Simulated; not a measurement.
With plane-wave PAW PBE, KI in the rock salt structure (Fm-3m) relaxes to a = 7.182 Å. K has 6 nearest neighbours from 3.59 Å (octahedral); I has 6 nearest neighbours from 3.59 Å (octahedral). Its formation energy from the elements is -1.50 eV/atom, with no fitted shifts.

It is gapped at this level: 3.86 eV (direct). The valence maximum lies at Γ and the conduction minimum at Γ. HSE06 on the same cell gives 4.84 eV. Gap from PBE with spin–orbit coupling: 3.54 eV. Electrons at the band edge weigh 0.34 mₑ (isotropic).

The bulk modulus is 106 kbar. The relaxed-ion elastic constants in GPa are C11 = 24.1, C12 = 3.8, C44 = 3.8. The elastic constants imply a Debye temperature near 127 K. Perturbation theory gives ε∞ = 2.80. Letting the ions move raises it to ε0 = 5.88. Born charges are K +1.16, I -1.16 e. The phonon dispersion is stable (no imaginary branch). Without the LO–TO term the highest mode at Γ lies at 88 cm⁻¹. Bader charges are K +0.82, I -0.82 e.

Measured, for comparison: gap (eV) 6.10 [temperature not stated; as given in arXiv:cond-mat/9809176] against 3.86 (3.54 with spin–orbit coupling); HSE06 4.84; B₀ (GPa) 12.7 [0 K or low temperature; 4 K; as given in Klaus Doll, Hermann Stoll, Physical review. B, Condensed matter (1998), arXiv:cond-mat/9801031] against 10.6; ε∞ 2.65 [room temperature; 297 K; as given in H. H. Li, Journal of Physical and Chemical Reference Data (1976), doi:10.1063/1.555536] against 2.80. The calculation is for a static lattice.

The cell was relaxed with PBE under the symmetry of its start. The references are the lowest solids computed at this level, not always the standard phases. Scalar-relativistic: spin–orbit coupling is off unless named, which matters more the heavier the elements.

Potentials: the later of the program's two PAW sets.
